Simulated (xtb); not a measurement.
xtb input (GFN2-xTB):

```bash
xtb mol.xyz --gfn 2 --sp --chrg 1 --uhf 1
```
mol.xyz:
```
7

C      1.31060113     0.01504024     0.00000187
C      0.00000000    -0.00000000    -0.00000000
C     -1.31060113    -0.01504024    -0.00000187
H      1.87750632    -0.40569906    -0.83203234
H      1.86769925     0.44867841     0.83203769
H     -1.87662651     0.32924458    -0.86704697
H     -1.86857905    -0.37222393     0.86704163
```

Output:

```
           -------------------------------------------------
          |                Calculation Setup                |
           -------------------------------------------------

           -------------------------------------------------
          |                 G F N 2 - x T B                 |
           -------------------------------------------------

        Reference                      10.1021/acs.jctc.8b01176
      * Hamiltonian:
        H0-scaling (s, p, d)           1.850000    2.230000    2.230000
        zeta-weighting                 0.500000
      * Dispersion:
        s8                             2.700000
        a1                             0.520000
        a2                             5.000000
        s9                             5.000000
      * Repulsion:
        kExp                           1.500000    1.000000
        rExp                           1.000000
      * Coulomb:
        alpha                          2.000000
        third order                    shell-resolved
        anisotropic                    true
        a3                             3.000000
        a5                             4.000000
        cn-shift                       1.200000
        cn-exp                         4.000000
        max-rad                        5.000000

          ...................................................
          :                      SETUP                      :
          :.................................................:
          :  # basis functions                  16          :
          :  # atomic orbitals                  16          :
          :  # shells                           10          :
          :  # electrons                        15          :
          :  max. iterations                   250          :
          :  Hamiltonian                  GFN2-xTB          :
          :  restarted?                      false          :
          :  GBSA solvation                  false          :
          :  PC potential                    false          :
          :  electronic temp.          300.0000000     K    :
          :  accuracy                    1.0000000          :
          :  -> integral cutoff          0.2500000E+02      :
          :  -> integral neglect         0.1000000E-07      :
          :  -> SCF convergence          0.1000000E-05 Eh   :
          :  -> wf. convergence          0.1000000E-03 e    :
          :  Broyden damping             0.4000000          :
          :  net charge                          1          :
          :  unpaired electrons                  1          :
          ...................................................

 iter      E             dE          RMSdq      gap      omega  full diag
   1     -8.0134400 -0.801344E+01  0.810E+00    3.51       0.0  T
   2     -8.0185706 -0.513057E-02  0.490E+00    3.08       1.0  T
   3     -7.9737629  0.448077E-01  0.335E+00    3.75       1.0  T
   4     -8.0342555 -0.604926E-01  0.150E-01    3.22       1.0  T
   5     -8.0342749 -0.193727E-04  0.607E-02    3.22       1.0  T
   6     -8.0342744  0.529568E-06  0.248E-02    3.22       1.5  T
   7     -8.0342755 -0.117520E-05  0.138E-03    3.22      27.4  T
   8     -8.0342755  0.750155E-09  0.103E-03    3.22      36.7  T
   9     -8.0342755 -0.519641E-08  0.219E-05    3.22    1723.4  T
  10     -8.0342755 -0.365041E-11  0.555E-06    3.22    6813.9  T

   *** convergence criteria satisfied after 10 iterations ***

         #    Occupation            Energy/Eh            Energy/eV
      -------------------------------------------------------------
         1        2.0000           -0.8986824             -24.4544
         2        2.0000           -0.8687067             -23.6387
         3        2.0000           -0.7835085             -21.3204
         4        2.0000           -0.7666062             -20.8604
         5        2.0000           -0.7473045             -20.3352
         6        2.0000           -0.7392745             -20.1167
         7        2.0000           -0.6992033             -19.0263
         8        1.0000           -0.6384038             -17.3719 (HOMO)
         9                         -0.5201817             -14.1549 (LUMO)
        10                         -0.4347396             -11.8299
        11                         -0.1487467              -4.0476
        12                         -0.0794068              -2.1608
        13                          0.0286519               0.7797
       ...                                ...                  ...
        16                          0.7227783              19.6678
      -------------------------------------------------------------
                  HL-Gap            0.1182221 Eh            3.2170 eV
             Fermi-level           -0.6240482 Eh          -16.9812 eV

 SCC (total)                   0 d,  0 h,  0 min,  0.002 sec
 SCC setup                      ...        0 min,  0.000 sec (  2.808%)
 Dispersion                     ...        0 min,  0.000 sec (  1.340%)
 classical contributions        ...        0 min,  0.000 sec (  0.820%)
 integral evaluation            ...        0 min,  0.000 sec ( 11.272%)
 iterations                     ...        0 min,  0.001 sec ( 53.634%)
 molecular gradient             ...        0 min,  0.001 sec ( 25.722%)
 printout                       ...        0 min,  0.000 sec (  3.996%)

         :::::::::::::::::::::::::::::::::::::::::::::::::::::
         ::                     SUMMARY                     ::
         :::::::::::::::::::::::::::::::::::::::::::::::::::::
         :: total energy              -7.856175325321 Eh    ::
         :: gradient norm              0.024295684653 Eh/a0 ::
         :: HOMO-LUMO gap              3.216987824097 eV    ::
         ::.................................................::
         :: SCC energy                -8.034275429550 Eh    ::
         :: -> isotropic ES            0.117243134747 Eh    ::
         :: -> anisotropic ES         -0.025388451197 Eh    ::
         :: -> anisotropic XC          0.016450243529 Eh    ::
         :: -> dispersion             -0.001675629583 Eh    ::
         :: repulsion energy           0.178100104229 Eh    ::
         :: add. restraining           0.000000000000 Eh    ::
         :: total charge               1.000000000000 e     ::
         :::::::::::::::::::::::::::::::::::::::::::::::::::::

           -------------------------------------------------
          |                Property Printout                |
           -------------------------------------------------

    * Orbital Energies and Occupations

         #    Occupation            Energy/Eh            Energy/eV
      -------------------------------------------------------------
         1        2.0000           -0.8986824             -24.4544
         2        2.0000           -0.8687067             -23.6387
         3        2.0000           -0.7835085             -21.3204
         4        2.0000           -0.7666062             -20.8604
         5        2.0000           -0.7473045             -20.3352
         6        2.0000           -0.7392745             -20.1167
         7        2.0000           -0.6992033             -19.0263
         8        1.0000           -0.6384038             -17.3719 (HOMO)
         9                         -0.5201817             -14.1549 (LUMO)
        10                         -0.4347396             -11.8299
        11                         -0.1487467              -4.0476
        12                         -0.0794068              -2.1608
        13                          0.0286519               0.7797
        14                          0.0837300               2.2784
        15                          0.0890908               2.4243
Note: The following floating-point exceptions are signalling: IEEE_UNDERFLOW_FLAG IEEE_DENORMAL
normal termination of xtb
        16                          0.7227783              19.6678
      -------------------------------------------------------------
                  HL-Gap            0.1182221 Eh            3.2170 eV
             Fermi-level           -0.6240482 Eh          -16.9812 eV

     #   Z          covCN         q      C6AA      α(0)
     1   6 C        2.830    -0.017    28.417     8.735
     2   6 C        1.961     0.132    27.851     8.522
     3   6 C        2.830    -0.017    28.417     8.735
     4   1 H        0.924     0.225     0.979     1.547
     5   1 H        0.924     0.225     0.979     1.547
     6   1 H        0.924     0.225     0.979     1.547
     7   1 H        0.924     0.225     0.979     1.547

 Mol. C6AA /au·bohr⁶  :        395.687044
 Mol. C8AA /au·bohr⁸  :       9892.192615
 Mol. α(0) /au        :         32.181020

Wiberg/Mayer (AO) data.
largest (>0.10) Wiberg bond orders for each atom

 ---------------------------------------------------------------------------
     #   Z sym  total        # sym  WBO       # sym  WBO       # sym  WBO
 ---------------------------------------------------------------------------
     1   6 C    3.815 --     2 C    1.861     4 H    0.861     5 H    0.861
                             3 C    0.167
     2   6 C    3.886 --     1 C    1.861     3 C    1.861
     3   6 C    3.815 --     2 C    1.861     6 H    0.861     7 H    0.861
                             1 C    0.167
     4   1 H    0.948 --     1 C    0.861
     5   1 H    0.948 --     1 C    0.861
     6   1 H    0.948 --     3 C    0.861
     7   1 H    0.948 --     3 C    0.861
 ---------------------------------------------------------------------------

Topologies differ in total number of bonds
Writing topology from bond orders to xtbtopo.mol

molecular dipole:
                 x           y           z       tot (Debye)
 q only:       -0.000      -0.000       0.000
   full:       -0.000      -0.000       0.000       0.000
molecular quadrupole (traceless):
                xx          xy          yy          xz          yz          zz
 q only:        9.677       0.182      -6.212      -0.001       0.124      -3.465
  q+dip:       11.653       0.228      -8.250      -0.002       0.219      -3.403
   full:        9.525       0.184      -6.499      -0.002       0.157      -3.026

           -------------------------------------------------
          | TOTAL ENERGY               -7.856175325321 Eh   |
          | GRADIENT NORM               0.024295684653 Eh/α |
          | HOMO-LUMO GAP               3.216987824097 eV   |
           -------------------------------------------------

------------------------------------------------------------------------
------------------------------------------------------------------------
 total:
 SCF:
```
